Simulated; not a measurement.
**Question.** HgSe (zinc blende, space group No. 216) is relaxed with PBEsol in a plane-wave PAW code. What lattice parameters of the conventional cell result?

**Answer.** a = 6.133 Å.

**Question.** Is it a metal or does it have a gap at this level?

**Answer.** No gap at this level.

Measured, for comparison: a (Å) 6.085 [room temperature; 293 K; as given in arXiv:0908.2634] against 6.133. The calculation is for a static lattice.

Space group F-43m (zinc blende). The cell was relaxed with PBEsol under the symmetry of its start. Scalar-relativistic: spin–orbit coupling is off unless named, which matters more the heavier the elements.

Potentials: the later of the program's two PAW sets.
